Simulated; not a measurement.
# AlH+ (quartet): one geometry, many settings

What do other methods and options give for AlH+ (quartet) at this geometry, and how long do they take?

Method: the settings change from run to run; program: unnamed code, Gaussian basis.

15 further runs of the same task are left out: 4 for a known fault of the program, 4 that didn't finish, 7 set aside as unsound or not needed.

**1. What is computed**

The geometry is a PBE0/def2-TZVP stationary point (not a proven minimum) of the parent state, kept for this charge and spin.

2 atoms, charge 1, spin multiplicity 4.

Atoms are counted from 1 here; the program's logs count them from 0.

Bond lengths: Al1–H2 1.605 Å.

Coordinates:

```xyz
2
AlH
Al    0.0000    0.0000    0.0000
H     0.0000    0.0000    1.6045
```

**2. MP2 on UHF/def2-SVPD**

in.yaml

```yaml
crystal:
  periodic: [false, false, false]
  atoms:
    - {symbol: Al, position_ang: [0.000000, 0.000000, 0.000000]}
    - {symbol: H, position_ang: [0.000000, 0.000000, 1.604550]}
basis:
  gaussian: {orbitals: def2-SVPD}
total_charge: 1
magnetization: {spin_polarized: true, initial_magnetization: 3}
correlation: {method: mp2, electrons: all}
accuracy: high
scf: {lower_state_search: off}
```

Started as:

```
> dft run in.yaml --threads 1 --pin off --events-out ev --progress --plain --max-ram 2393MiB
```

The log of the run:

```text
Functional definition: HF
  name "HF"
  cite "Fock, Z. Phys. 61, 126 (1930) doi:10.1007/BF01340294"
  parent pbe
  exchange = exact_x
  correlation = 0
these checks for a lower state are left out or cut short: stability, starts, cluster_reference, orbital_swaps, neighbouring_geometries, increment
501 factors; integrals over basis functions are off by at most 3.5e-9 eV
mean field evaluation 1: about -6582.6165 eV, gradient 5.3e0 eV
mean field evaluation 2: about -6582.6187 eV, gradient 5.3e0 eV
mean field evaluation 4: about -6583.0080 eV, gradient 2.5e-1 eV
mean field evaluation 8: about -6583.0097 eV, gradient 7.7e-8 eV
mean field -6583.00974446 eV, -241.9211459848 hartree, gradient 3.0e-8 eV, S^2 3.750023; 0 other end points of the search recorded, 0 dependent functions left out
reference -6583.00974446 eV, -241.9211459848 hartree; 8, 5 occupied and 24, 27 virtual orbitals, 501 factors
second order -0.35152095 eV of doubles, -0.00000000 eV of singles
Total energy: -6583.36126541 eV, -241.9340641414 hartree
Checks for a lower state left out: stability, starts, cluster_reference, orbital_swaps, neighbouring_geometries, increment
```

Run time: 0.42 s. Hardware: 1 thread of Intel Xeon at 2.50GHz, shared host.

From the report: ⟨S²⟩ of the determinant 3.750 (pure quartet: 3.75).

**3. HF/def2-SVP**

in.yaml

```yaml
crystal:
  periodic: [false, false, false]
  atoms:
    - {symbol: Al, position_ang: [0.000000, 0.000000, 0.000000]}
    - {symbol: H, position_ang: [0.000000, 0.000000, 1.604550]}
basis:
  gaussian: {orbitals: def2-SVP}
total_charge: 1
magnetization: {spin_polarized: false, initial_magnetization: 3}
hamiltonian: {xc: hf}
accuracy: high
output: {forces: true, orbitals: {seedname: orbitals}}
```

The command is unchanged.

The log of the run:

```text
Functional definition: HF
  name "HF"
  cite "Fock, Z. Phys. 61, 126 (1930) doi:10.1007/BF01340294"
  parent pbe
  exchange = exact_x
  correlation = 0
354 factors; integrals over basis functions are off by at most 3.9e-9 eV
mean field evaluation 1: about -6582.2595 eV, gradient 6.9e0 eV
mean field evaluation 2: about -6582.2613 eV, gradient 6.9e0 eV
mean field evaluation 4: about -6582.9445 eV, gradient 2.7e-1 eV
mean field evaluation 8: about -6582.9455 eV, gradient 5.0e-6 eV
mean field -6582.94545625 eV, -241.9187834365 hartree, gradient 5.5e-8 eV, S^2 3.750000; 0 other end points of the search recorded, 0 dependent functions left out
the calculation of the forces begins
reference -6582.94545625 eV, -241.9187834365 hartree; 8, 5 occupied and 15, 18 virtual orbitals, 354 factors
Total energy: -6582.94545625 eV, -241.9187834365 hartree
Atom 0 at     0.000000     0.000000     0.000000 Å, force     0.000000    -0.000000    -3.756170 eV/Å
Atom 1 at     0.000000     0.000000     1.604550 Å, force    -0.000000    -0.000000     3.756170 eV/Å
Dipole moment:     0.000000     0.000000     0.372293 e Å
```

Wall time 0.4 s (1 thread of Intel Xeon at 2.50GHz, shared host).

**4. CASSCF(3,4)/aug-cc-pVDZ**

in.yaml

```yaml
crystal:
  periodic: [false, false, false]
  atoms:
    - {symbol: Al, position_ang: [0.000000, 0.000000, 0.000000]}
    - {symbol: H, position_ang: [0.000000, 0.000000, 1.604550]}
basis:
  gaussian: {orbitals: aug-cc-pVDZ, point_charges: [{charge: -1.00, position_ang: [2.722, -0.871, -0.248]}]}
total_charge: 1
magnetization: {spin_polarized: false, initial_magnetization: 3}
correlation: {active_space: {window: {electrons: 3, orbitals: 4}, states: [{multiplicity: 4, weights: [1, 1, 1]}], root: 1}}
```

Launched as before.

The log of the run:

```text
Functional definition: HF
  name "HF"
  cite "Fock, Z. Phys. 61, 126 (1930) doi:10.1007/BF01340294"
  parent pbe
  exchange = exact_x
  correlation = 0
588 factors; integrals over basis functions are off by at most 2.5e-7 eV
mean field evaluation 1: about -6590.0244 eV, gradient 6.7e0 eV
mean field evaluation 2: about -6590.0254 eV, gradient 6.7e0 eV
mean field evaluation 4: about -6590.8082 eV, gradient 4.5e-1 eV
mean field evaluation 8: about -6590.8131 eV, gradient 6.0e-4 eV
mean field evaluation 16: about -6590.7967 eV, gradient 7.5e-1 eV
mean field -6590.81306153 eV, -242.2079125975 hartree, gradient 6.0e-6 eV, S^2 3.750000; 3 other end points of the search recorded, 0 dependent functions left out
reference -6590.81306153 eV, -242.2079125975 hartree; 8, 5 occupied and 28, 31 virtual orbitals, 588 factors
state -6590.76886221 eV, -242.2062883026 hartree
state -6589.93539711 eV, -242.1756590251 hartree
state -6585.56588096 eV, -242.0150822684 hartree
Total energy: -6589.93539711 eV, -242.1756590251 hartree
```

It took 1.3 s on 1 thread of Intel Xeon at 2.50GHz, shared host.

From the report: 4 determinants; active occupations (of the averaged states) 1.00, 0.67, 0.67, 0.67.

**5. MP2 on UHF/pcseg-2**

in.yaml

```yaml
crystal:
  periodic: [false, false, false]
  atoms:
    - {symbol: Al, position_ang: [0.000000, 0.000000, 0.000000]}
    - {symbol: H, position_ang: [0.000000, 0.000000, 1.604550]}
basis:
  gaussian: {orbitals: pcseg-2, point_charges: [{charge: 0.50, position_ang: [3.012, 0.460, -0.754]}]}
total_charge: 1
magnetization: {spin_polarized: true, initial_magnetization: 3}
correlation: {method: mp2, electrons: all}
accuracy: high
```

Launched as before.

The log of the run:

```text
Functional definition: HF
  name "HF"
  cite "Fock, Z. Phys. 61, 126 (1930) doi:10.1007/BF01340294"
  parent pbe
  exchange = exact_x
  correlation = 0
639 factors; integrals over basis functions are off by at most 3.6e-9 eV
mean field evaluation 1: about -6582.8106 eV, gradient 5.6e0 eV
mean field evaluation 2: about -6582.8181 eV, gradient 5.6e0 eV
mean field evaluation 4: about -6583.2639 eV, gradient 2.5e-1 eV
mean field evaluation 8: about -6583.2639 eV, gradient 1.0e-3 eV
mean field evaluation 16: about -6583.1872 eV, gradient 1.5e0 eV
mean field evaluation 32: about -6582.9410 eV, gradient 3.1e-1 eV
mean field -6583.26391440 eV, -241.9304865578 hartree, gradient 2.4e-8 eV, S^2 3.750034; 4 other end points of the search recorded, 0 dependent functions left out
reference -6583.26391440 eV, -241.9304865578 hartree; 8, 5 occupied and 40, 43 virtual orbitals, 639 factors
second order -1.89767789 eV of doubles, -0.00000000 eV of singles
Total energy: -6585.16159229 eV, -242.0002249339 hartree
```

It took 1.3 s on 1 thread of Intel Xeon at 2.50GHz, shared host.

From the report: ⟨S²⟩ of the determinant 3.750 (pure quartet: 3.75).

**6. FCI/cc-pVTZ**

in.yaml

```yaml
crystal:
  periodic: [false, false, false]
  atoms:
    - {symbol: Al, position_ang: [0.000000, 0.000000, 0.000000]}
    - {symbol: H, position_ang: [0.000000, 0.000000, 1.604550]}
basis:
  gaussian: {orbitals: cc-pVTZ, fitting: {mean_field: def2-universal-jkfit}}
total_charge: 1
magnetization: {spin_polarized: false, initial_magnetization: 3}
correlation: {method: fci, electrons: outside_noble_gas}
```

Launched as before.

The log of the run:

```text
Functional definition: HF
  name "HF"
  cite "Fock, Z. Phys. 61, 126 (1930) doi:10.1007/BF01340294"
  parent pbe
  exchange = exact_x
  correlation = 0
146 factors; integrals over basis functions are off by at most 1.2e0 eV
mean field evaluation 1: about -6584.6857 eV, gradient 6.8e0 eV
mean field evaluation 2: about -6585.3801 eV, gradient 1.7e0 eV
mean field evaluation 4: about -6585.4096 eV, gradient 1.3e-1 eV
mean field evaluation 8: about -6585.4092 eV, gradient 2.7e-1 eV
mean field -6585.40995257 eV, -242.0093520058 hartree, gradient 1.3e-6 eV, S^2 3.750000; 2 other end points of the search recorded, 0 dependent functions left out
mean field evaluation 16: about -6585.4104 eV, gradient 2.9e-1 eV
5 core orbitals not correlated: weight in the atoms' cores, before any rotation towards them, 1.000 or more for the frozen orbitals, at most 0.000 for the correlated occupied ones
reference -6585.40995257 eV, -242.0093520058 hartree; 3, 0 occupied and 40, 43 virtual orbitals, 146 factors
state -6585.68050203 eV, -242.0192945151 hartree
Total energy: -6585.68050203 eV, -242.0192945151 hartree
```

It took 1.6 s on 1 thread of Intel Xeon at 2.50GHz, shared host.

From the report: 3,100 determinants, symmetry B1.

**7. BCCD(T) on ROHF/cc-pVDZ**

in.yaml

```yaml
crystal:
  periodic: [false, false, false]
  atoms:
    - {symbol: Al, position_ang: [0.000000, 0.000000, 0.000000]}
    - {symbol: H, position_ang: [0.000000, 0.000000, 1.604550]}
basis:
  gaussian: {orbitals: cc-pVDZ}
total_charge: 1
magnetization: {spin_polarized: false, initial_magnetization: 3}
correlation: {method: bccd_t, electrons: outside_noble_gas, diis_vectors: 1}
```

Same command.

The log of the run:

```text
Functional definition: HF
  name "HF"
  cite "Fock, Z. Phys. 61, 126 (1930) doi:10.1007/BF01340294"
  parent pbe
  exchange = exact_x
  correlation = 0
224 factors; integrals over basis functions are off by at most 1.1e-3 eV
mean field evaluation 1: about -6584.4398 eV, gradient 6.9e0 eV
mean field evaluation 2: about -6584.4425 eV, gradient 6.9e0 eV
mean field evaluation 4: about -6585.1639 eV, gradient 2.8e-1 eV
mean field evaluation 8: about -6585.1653 eV, gradient 7.1e-7 eV
mean field evaluation 16: about -6585.1683 eV, gradient 1.2e-3 eV
mean field evaluation 32: about -6585.1653 eV, gradient 2.2e-3 eV
mean field -6585.16531451 eV, -242.0003617230 hartree, gradient 3.0e-6 eV, S^2 3.750000; 2 other end points of the search recorded, 0 dependent functions left out
5 core orbitals not correlated: weight in the atoms' cores, before any rotation towards them, 1.000 or more for the frozen orbitals, at most 0.000 for the correlated occupied ones
reference -6585.16531451 eV, -242.0003617230 hartree; 3, 0 occupied and 15, 18 virtual orbitals, 224 factors
second order -0.12294526 eV of doubles, -0.00000001 eV of singles
cycle   1  -0.17009509 eV  change   -4.7e-2 eV  update   2.3e-2
cycle   2  -0.20364756 eV  change   -3.4e-2 eV  update   1.1e-2
cycle   3  -0.20435180 eV  change   -7.0e-4 eV  update   1.8e-3
cycle   4  -0.20429784 eV  change    5.4e-5 eV  update   7.2e-4
cycle   5  -0.20412087 eV  change    1.8e-4 eV  update   1.3e-4
cycle   6  -0.20400502 eV  change    1.2e-4 eV  update   5.5e-5
cycle   7  -0.20399099 eV  change    1.4e-5 eV  update   1.5e-5
cycle   8  -0.20398273 eV  change    8.3e-6 eV  update   7.0e-6
cycle   9  -0.20398310 eV  change   -3.7e-7 eV  update   1.6e-6
perturbative correction -0.00054344 eV, -0.0000199712 hartree
Total energy: -6585.36984106 eV, -242.0078779349 hartree
```

It took 1 s on 1 thread of Intel Xeon at 2.50GHz, shared host.

From the report: correlation -0.2045 eV; largest double amplitude 0.04.

**8. NEVPT2(3,10)/6-31++G****

in.yaml

```yaml
crystal:
  periodic: [false, false, false]
  atoms:
    - {symbol: Al, position_ang: [0.000000, 0.000000, 0.000000]}
    - {symbol: H, position_ang: [0.000000, 0.000000, 1.604550]}
basis:
  gaussian: {orbitals: "6-31++G**"}
total_charge: 1
magnetization: {spin_polarized: false, initial_magnetization: 3}
correlation: {method: sc_nevpt2, electrons: valence, active_space: {window: {electrons: 3, orbitals: 10}}}
```

The command is unchanged.

The log of the run:

```text
Functional definition: HF
  name "HF"
  cite "Fock, Z. Phys. 61, 126 (1930) doi:10.1007/BF01340294"
  parent pbe
  exchange = exact_x
  correlation = 0
238 factors; integrals over basis functions are off by at most 1.7e-3 eV
mean field evaluation 1: about -6584.0558 eV, gradient 6.7e0 eV
mean field evaluation 2: about -6584.0604 eV, gradient 6.7e0 eV
mean field evaluation 4: about -6584.7489 eV, gradient 3.2e-1 eV
mean field evaluation 8: about -6584.7494 eV, gradient 1.9e-4 eV
mean field evaluation 16: about -6584.7494 eV, gradient 1.3e-4 eV
mean field -6584.74937717 eV, -241.9850763077 hartree, gradient 2.4e-6 eV, S^2 3.750000; 2 other end points of the search recorded, 0 dependent functions left out
reference -6584.74937717 eV, -241.9850763077 hartree; 8, 5 occupied and 21, 24 virtual orbitals, 238 factors
state -6584.89311454 eV, -241.9903585584 hartree
state -6584.89311454 eV, -241.9903585584 hartree; corrected -6584.91318117 eV, -241.9910959936 hartree
Total energy: -6584.91318117 eV, -241.9910959936 hartree
```

Run time: 5.5 s. Hardware: 1 thread of Intel Xeon at 2.50GHz, shared host.

From the report: 64 determinants; active occupations 1.00, 1.00, 0.99, 0.00, 0.00, 0.00, 0.00, 0.00, 0.00, 0.00.

**9. CCSD(T)/pcseg-2**

in.yaml

```yaml
crystal:
  periodic: [false, false, false]
  atoms:
    - {symbol: Al, position_ang: [0.000000, 0.000000, 0.000000]}
    - {symbol: H, position_ang: [0.000000, 0.000000, 1.604550]}
basis:
  gaussian: {orbitals: pcseg-2}
total_charge: 1
magnetization: {spin_polarized: true, initial_magnetization: 3}
hamiltonian: {xc: {name: B3LYP}}
correlation: {method: ccsd_t, electrons: all}
scf: {omitted_lower_state_checks: [cluster_reference]}
```

The command is unchanged.

The log of the run:

```text
Functional definition: B3LYP
  name "B3LYP"
  cite "Stephens, Devlin, Chabalowski & Frisch, J. Phys. Chem. 98, 11623 (1994) doi:10.1021/j100096a001"
  cite "Becke, Phys. Rev. A 38, 3098 (1988) doi:10.1103/PhysRevA.38.3098"
  cite "Lee, Yang & Parr, Phys. Rev. B 37, 785 (1988) doi:10.1103/PhysRevB.37.785"
  cite "Vosko, Wilk & Nusair, Can. J. Phys. 58, 1200 (1980) doi:10.1139/p80-159"
  parameter a0 = 0.2
  parameter ax = 0.72
  parameter ac = 0.81
  exchange = (1 - a0 - ax)*slater_x + ax*b88_x + a0*exact_x
  correlation = (1 - ac)*vwn_rpa_c + ac*lyp_c
these checks for a lower state are left out or cut short: cluster_reference
297 factors; integrals over basis functions are off by at most 1.3e-3 eV
mean field evaluation 1: about -6597.9079 eV, gradient 2.2e0 eV
mean field evaluation 2: about -6597.9048 eV, gradient 2.2e0 eV
mean field evaluation 4: about -6597.9524 eV, gradient 8.2e-2 eV
mean field evaluation 8: about -6597.9524 eV, gradient 2.5e-3 eV
mean field evaluation 16: about -6597.9740 eV, gradient 2.8e-2 eV
mean field -6597.95243268 eV, -242.4702796481 hartree, gradient 8.6e-7 eV, S^2 3.750008; 2 other end points of the search recorded, 0 dependent functions left out
reference -6585.06003322 eV, -241.9964927068 hartree; 8, 5 occupied and 40, 43 virtual orbitals, 297 factors
second order -1.97358280 eV of doubles, -0.10935849 eV of singles
cycle   1  -2.13123911 eV  change   -5.1e-2 eV  update   2.3e-2
cycle   2  -2.17297808 eV  change   -4.2e-2 eV  update   6.5e-3
cycle   3  -2.17442304 eV  change   -1.4e-3 eV  update   2.0e-3
cycle   4  -2.17433731 eV  change    8.6e-5 eV  update   4.5e-4
cycle   5  -2.17438399 eV  change   -4.7e-5 eV  update   8.5e-5
cycle   6  -2.17438275 eV  change    1.2e-6 eV  update   1.4e-5
perturbative correction -0.02856687 eV, -0.0010498131 hartree
Total energy: -6587.26298284 eV, -242.0774496122 hartree
Checks for a lower state left out: cluster_reference
```

It took 4.8 s on 1 thread of Intel Xeon at 2.50GHz, shared host.

From the report: ⟨S²⟩ of the determinant 3.750 (pure quartet: 3.75); correlation -2.2029 eV; T1 0.008; largest double amplitude 0.04. The orbitals are Kohn-Sham ones, so correlation energy and T1 don't compare with those on Hartree-Fock orbitals.

**10. BCCD(T) on UHF/6-31++G****

in.yaml

```yaml
crystal:
  periodic: [false, false, false]
  atoms:
    - {symbol: Al, position_ang: [0.000000, 0.000000, 0.000000]}
    - {symbol: H, position_ang: [0.000000, 0.000000, 1.604550]}
basis:
  gaussian: {orbitals: "6-31++G**"}
total_charge: 1
magnetization: {spin_polarized: true, initial_magnetization: 3}
correlation: {method: bccd_t, electrons: all}
output: {forces: true}
```

Launched as before.

The log of the run:

```text
Functional definition: HF
  name "HF"
  cite "Fock, Z. Phys. 61, 126 (1930) doi:10.1007/BF01340294"
  parent pbe
  exchange = exact_x
  correlation = 0
238 factors; integrals over basis functions are off by at most 1.7e-3 eV
mean field evaluation 1: about -6584.3323 eV, gradient 5.3e0 eV
mean field evaluation 2: about -6584.3382 eV, gradient 5.3e0 eV
mean field evaluation 4: about -6584.7507 eV, gradient 1.9e-1 eV
mean field evaluation 8: about -6584.7509 eV, gradient 4.9e-4 eV
mean field evaluation 16: about -6584.7623 eV, gradient 2.3e-1 eV
mean field evaluation 32: about -6584.7627 eV, gradient 5.6e-2 eV
mean field -6584.75089059 eV, -241.9851319246 hartree, gradient 1.1e-6 eV, S^2 3.750028; 2 other end points of the search recorded, 0 dependent functions left out
reference -6584.75089059 eV, -241.9851319246 hartree; 8, 5 occupied and 21, 24 virtual orbitals, 238 factors
second order -0.34969043 eV of doubles, -0.00000000 eV of singles
cycle   1  -0.39299239 eV  change   -4.3e-2 eV  update   1.9e-2
cycle   2  -0.41850128 eV  change   -2.6e-2 eV  update   7.5e-3
cycle   3  -0.41861808 eV  change   -1.2e-4 eV  update   1.4e-3
cycle   4  -0.41862520 eV  change   -7.1e-6 eV  update   3.5e-4
cycle   5  -0.41864644 eV  change   -2.1e-5 eV  update   6.6e-5
cycle   6  -0.41864569 eV  change    7.5e-7 eV  update   1.0e-5
cycle   7  -0.41864570 eV  change   -1.9e-8 eV  update   2.2e-6
cycle   8  -0.41864577 eV  change   -6.8e-8 eV  update   5.4e-7
perturbative correction -0.00443664 eV, -0.0001630436 hartree
the calculation of the forces begins
Total energy: -6585.17397300 eV, -242.0006799165 hartree
Atom 0 at     0.000000     0.000000     0.000000 Å, force    -0.000000    -0.000000    -3.714969 eV/Å
Atom 1 at     0.000000     0.000000     1.604550 Å, force     0.000000    -0.000000     3.714969 eV/Å
Dipole moment:    -0.000000     0.000000     0.387609 e Å
```

Wall time 4.3 s (1 thread of Intel Xeon at 2.50GHz, shared host).

From the report: ⟨S²⟩ of the determinant 3.750 (pure quartet: 3.75); correlation -0.4231 eV; largest double amplitude 0.04.

**11. The runs in one table**

| level | correlated | functions | energy (eV) | time |
| --- | --- | --- | --- | --- |
| MP2 on UHF/def2-SVPD | all | 32 | -6583.3613 | 0.42 s |
| HF/def2-SVP |  | 23 | -6582.9455 | 0.4 s |
| CASSCF(3,4)/aug-cc-pVDZ (excited root 1 of an average, beside a point charge) |  | 36 | -6589.9354 | 1.3 s |
| MP2 on UHF/pcseg-2 (beside a point charge) | all | 48 | -6585.1616 | 1.3 s |
| FCI/cc-pVTZ | outside noble gas | 48 | -6585.6805 | 1.6 s |
| BCCD(T) on ROHF/cc-pVDZ | outside noble gas | 23 | -6585.3698 | 1 s |
| NEVPT2(3,10)/6-31++G** | valence | 29 | -6584.9132 | 5.5 s |
| CCSD(T)/pcseg-2 (on B3LYP orbitals) | all | 48 | -6587.2630 | 4.8 s |
| BCCD(T) on UHF/6-31++G** | all | 29 | -6585.1740 | 4.3 s |

**12. Outcome**

| quantity | value |
| --- | --- |
| runs | 9 |
| quickest | HF/def2-SVP, 0.4 s |
| slowest | NEVPT2(3,10)/6-31++G**, 5.5 s |

Total energies in different bases, with other cores or another treatment of relativity can't be set against each other. NEVPT2(3,10)/6-31++G** took 14 times as long as HF/def2-SVP; the jobs differ in more than the method.
